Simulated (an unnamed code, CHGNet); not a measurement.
Formation enthalpy of rock-salt KF: levels of theory against measurement

Reference value: -2.946 eV/atom (measured, 298 K, not corrected to a static lattice; as tabulated in Friedrich et al. (2018), arXiv:1811.08952).

```csv
level (code),value (eV/atom),difference (eV/atom)
CHGNet-r²SCAN,-2.922,+0.024
PBE (unnamed code),-2.711,+0.235
rVV10 (unnamed code),-2.877,+0.069
r²SCAN (unnamed code),-2.929,+0.017
HSE06 (unnamed code),-2.794,+0.152
```

Leaving aside CHGNet-r²SCAN (doubt noted below): Of the ranked levels r²SCAN (+0.017 eV/atom) comes nearest. Farthest off among them: PBE (+0.235 eV/atom). Within 0.1 eV/atom: rVV10, r²SCAN.

The measured value isn't corrected to a static lattice, so vibrations enter the comparison. A second code gives values about 0.08 eV per F atom lower than the unnamed code's, which is more than r²SCAN's difference from measurement, so the sign of that difference and the order of r²SCAN and rVV10 aren't settled.  CHGNet-r²SCAN: a reference is a gas molecule, outside the model's training data. HSE06: exact exchange on metals is sensitive to the k mesh and can open a false gap. Each level is taken at its own relaxed cell. The unnamed code's density-functional and Hartree–Fock values are scalar-relativistic unless marked +SOC, with PAW data made under PBE.

Machine-learned potentials (CHGNet-r²SCAN) are trained on DFT data: a solid inside that data is no test of them.

Differences are worked out from the printed values.

The unnamed code is an electronic-structure program.
